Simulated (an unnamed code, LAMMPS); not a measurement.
## bcc Ta: properties by level of theory

Reference values: lattice constant a 3.299 Å (measured, static lattice: zero-point anharmonic expansion removed; as tabulated in Mejia-Rodriguez and Trickey (2018), arXiv:1807.09216); bulk modulus 198 GPa (measured, corrected for temperature and zero-point phonon effects, our sources range from 194 to 203; as tabulated in Levämäki et al. (2014), arXiv:1402.3671).

```
level (code)                   equilibrium lattice constant a (Å)  bulk modulus (GPa)
-----------------------------  ----------------------------------  ------------------
MEAM library.meam-Ta (LAMMPS)                               3.303                 191
PBE+SOC (unnamed code)                                            3.319                 193
r²SCAN-D4 (unnamed code)                                            ___                 203
HSE06 (unnamed code)                                                ___                 198
PBE0 (unnamed code)                                               3.310                 185
```

Some entries are withheld; supply them.


- r²SCAN-D4 (unnamed code), equilibrium lattice constant a (Å): 3.301
- HSE06 (unnamed code), equilibrium lattice constant a (Å): 3.306

Differences from the reference values (errors of the level alone only where the reference is corrected to a static lattice):

| level | lattice constant a (%) | bulk modulus (%) |
|---|---|---|
| MEAM library.meam-Ta | +0.12 | -3.5 |
| PBE+SOC | +0.61 | -2.5 |
| r²SCAN-D4 | +0.06 | +2.5 |
| HSE06 | +0.21 | 0.0 |
| PBE0 | +0.33 | -6.6 |

Nearest: lattice constant a, r²SCAN-D4 or MEAM library.meam-Ta; bulk modulus, HSE06, though r²SCAN-D4 also lies within the range of the measured sources.

PBE0's bulk modulus is numerically uncertain by several GPa: on a 14×14×14 k-mesh, the fit of energies gives 185 GPa and that of pressures 189 GPa. Part of its difference from the reference may therefore be numerical.

Empirical potentials (MEAM library.meam-Ta) are fitted to chosen data: where that held the value shown, agreement is built in, and what lay outside the fit can be far off.

The unnamed code's density-functional and Hartree–Fock values are scalar-relativistic unless marked +SOC, with PAW data made under PBE.

Differences are worked out from the printed values.

The computed numbers hold no vibrational or temperature effects.
